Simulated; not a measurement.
**SiH4− (doublet): trial inputs and their diagnosis at a displaced geometry (v2)**

3 inputs are run for SiH4− (doublet) as typed; the log has to tell whether the result can be used and what must change.

Computed with an electronic-structure code, Gaussian basis. Level: the settings change from run to run.

28 further runs of the same task are left out: 11 for a known fault of the program, 6 that didn't finish, 11 set aside as unsound or not needed.

### 1 What is computed

The geometry is a PBE0/def2-TZVPD stationary point (not a proven minimum) with its atoms shifted at random (size 0.100 Å).

5 atoms, charge -1, spin multiplicity 2.

Atoms are counted from 1 here; the program's logs count them from 0.

Bond lengths: Si1–H2 1.426 Å, Si1–H3 1.571 Å, Si1–H4 1.448 Å, Si1–H5 1.552 Å. Angles: H2–Si1–H3 107.8°, H2–Si1–H4 108.8°, H2–Si1–H5 121.2°, H3–Si1–H4 105.4°, H3–Si1–H5 106.5°, H4–Si1–H5 106.0°.

As a file:

| atom | x (Å) | y (Å) | z (Å) |
| --- | --- | --- | --- |
| Si1 | 0.0115 | 0.0061 | 0.0014 |
| H2 | 0.7113 | 0.8826 | 0.8824 |
| H3 | -0.9467 | -0.8849 | 0.8702 |
| H4 | -0.8585 | 0.7935 | -0.8476 |
| H5 | 0.7735 | -0.9603 | -0.9440 |

### 2 Try 1

The input, in.yaml:

```yaml
crystal:
  periodic: [false, false, false]
  atoms:
    - {symbol: Si, position_ang: [0.011501, 0.006071, 0.001400]}
    - {symbol: H, position_ang: [0.711300, 0.882568, 0.882449]}
    - {symbol: H, position_ang: [-0.946727, -0.884881, 0.870189]}
    - {symbol: H, position_ang: [-0.858500, 0.793466, -0.847648]}
    - {symbol: H, position_ang: [0.773455, -0.960318, -0.944009]}
basis:
  gaussian: {orbitals: 6-31G, point_charges: [{charge: 0.50, position_ang: [3.921, -0.658, 0.880]}]}
total_charge: -1
magnetization: {spin_polarized: false, initial_magnetization: 1}
correlation: {method: sc_nevpt2, electrons: all, active_space: {window: {electrons: 13, orbitals: 7}}}
output: {forces: true}
```

Launch:

```
> dft run in.yaml --threads 1 --pin off --events-out ev --progress --plain --max-ram 2393MiB
```

Log:

```text
Functional definition: HF
  name "HF"
  cite "Fock, Z. Phys. 61, 126 (1930) doi:10.1007/BF01340294"
  parent pbe
  exchange = exact_x
  correlation = 0
268 factors; integrals over basis functions are off by at most 1.6e-4 eV
mean field evaluation 1: about -7920.4951 eV, gradient 1.0e1 eV
mean field evaluation 2: about -7920.4970 eV, gradient 1.0e1 eV
mean field evaluation 4: about -7921.0635 eV, gradient 5.3e-1 eV
mean field evaluation 8: about -7921.0692 eV, gradient 3.9e-5 eV
mean field evaluation 16: about -7921.0284 eV, gradient 1.1e0 eV
a density is far from that of the atoms, so the factors are made again for it
297 factors; integrals over basis functions are off by at most 2.7e-5 eV
mean field evaluation 32: about -7921.0660 eV, gradient 3.6e-2 eV
mean field evaluation 64: about -7920.9747 eV, gradient 3.0e0 eV
mean field -7921.06928827 eV, -291.0939272503 hartree, gradient 1.6e-6 eV, S^2 0.750000; 7 other end points of the search recorded, 0 dependent functions left out
reference -7921.06928827 eV, -291.0939272503 hartree; 10, 9 occupied and 11, 12 virtual orbitals, 297 factors
state -7921.06928827 eV, -291.0939272503 hartree
state -7921.06928827 eV, -291.0939272503 hartree; corrected -7922.47426366 eV, -291.1455591435 hartree
WARN: 6 active orbitals are nearly empty or full. The corrections depend on them more than the energy does, and are more stable in an active space without them
the calculation of the forces begins
Error: an active orbital is full or empty, and SC-NEVPT2 has no forces then: leave it out of the active space
```

It took 0.51 s on 1 thread of Arm Neoverse V2, shared host.

Diagnosis: The run stopped with an error. It says: «an active orbital is full or empty, and SC-NEVPT2 has no forces then: leave it out of the active space». Cure: drop the forces, or choose an active space whose orbitals are all partly filled.

### 3 Try 2

The input, in.yaml:

```yaml
crystal:
  periodic: [false, false, false]
  atoms:
    - {symbol: Si, position_ang: [0.011501, 0.006071, 0.001400]}
    - {symbol: H, position_ang: [0.711300, 0.882568, 0.882449]}
    - {symbol: H, position_ang: [-0.946727, -0.884881, 0.870189]}
    - {symbol: H, position_ang: [-0.858500, 0.793466, -0.847648]}
    - {symbol: H, position_ang: [0.773455, -0.960318, -0.944009]}
basis:
  gaussian: {orbitals: def2-mTZVP}
total_charge: -1
magnetization: {spin_polarized: false, initial_magnetization: 1}
correlation: {method: mp2, frozen_orbitals: {Si: 0}}
accuracy: high
```

Launched as before.

Log:

```text
Functional definition: HF
  name "HF"
  cite "Fock, Z. Phys. 61, 126 (1930) doi:10.1007/BF01340294"
  parent pbe
  exchange = exact_x
  correlation = 0
Error: "frozen_orbitals" has no count for H
```

Run time: 0.03 s. Hardware: 1 thread of Arm Neoverse V2, shared host.

What is wrong: The run was refused. The frozen-orbital counts are incomplete or too large. Fix: leave frozen_orbitals out, or give each element a count that its core has.

### 4 Try 3

The input, in.yaml:

```yaml
crystal:
  periodic: [false, false, false]
  atoms:
    - {symbol: Si, position_ang: [0.011501, 0.006071, 0.001400]}
    - {symbol: H, position_ang: [0.711300, 0.882568, 0.882449]}
    - {symbol: H, position_ang: [-0.946727, -0.884881, 0.870189]}
    - {symbol: H, position_ang: [-0.858500, 0.793466, -0.847648]}
    - {symbol: H, position_ang: [0.773455, -0.960318, -0.944009]}
basis:
  gaussian: {orbitals: def2-mTZVP}
total_charge: -1
magnetization: {spin_polarized: false, initial_magnetization: 1}
correlation: {active_space: {ras: {orbitals: [4, 1, 24], electrons: 10, max_holes: 2, max_particles: 2}, fixed_orbitals: true}}
output: {forces: true}
```

Same command.

Log:

```text
Functional definition: HF
  name "HF"
  cite "Fock, Z. Phys. 61, 126 (1930) doi:10.1007/BF01340294"
  parent pbe
  exchange = exact_x
  correlation = 0
329 factors; integrals over basis functions are off by at most 6.3e-4 eV
mean field evaluation 1: about -7920.4569 eV, gradient 1.2e1 eV
mean field evaluation 2: about -7920.4577 eV, gradient 1.2e1 eV
mean field evaluation 4: about -7921.4364 eV, gradient 1.3e0 eV
mean field evaluation 8: about -7921.5057 eV, gradient 7.5e-2 eV
mean field evaluation 16: about -7921.5216 eV, gradient 5.9e-2 eV
mean field evaluation 32: about -7921.4967 eV, gradient 1.3e-1 eV
mean field evaluation 64: about -7920.7285 eV, gradient 9.0e-1 eV
mean field evaluation 96: about -7921.5183 eV, gradient 1.2e-1 eV
a density is far from that of the atoms, so the factors are made again for it
350 factors; integrals over basis functions are off by at most 5.9e-4 eV
mean field evaluation 128: about -7921.5078 eV, gradient 6.6e-2 eV
mean field evaluation 160: about -7921.5187 eV, gradient 9.1e-2 eV
mean field evaluation 192: about -7921.5055 eV, gradient 6.9e-2 eV
mean field -7921.52173300 eV, -291.1105542876 hartree, gradient 2.9e-6 eV, S^2 0.750000; 12 other end points of the search recorded, 0 dependent functions left out
reference -7921.52173300 eV, -291.1105542876 hartree; 10, 9 occupied and 24, 25 virtual orbitals, 350 factors
Error: 10 electrons in 29 orbitals form no window around the highest filled level of the reference
```

It took 0.78 s on 1 thread of Arm Neoverse V2, shared host.

Diagnosis: The run stopped with an error. The electron count of the restricted space is wrong. To mend it, count the correlated electrons again.

### 5 How the runs ended

| try | level | ended | cause | time |
| --- | --- | --- | --- | --- |
| 1 | NEVPT2(13,7)/6-31G | stopped by an error | an active orbital is full or empty, and SC-NEVPT2 has no forces then: leave it out of the active space | 0.51 s |
| 2 | MP2 on ROHF/def2-mTZVP | refused | the frozen-orbital counts are incomplete or too large | 0.03 s |
| 3 | CISD/def2-mTZVP | stopped by an error | the electron count of the restricted space is wrong | 0.78 s |

2 stopped by an error, 1 refused.
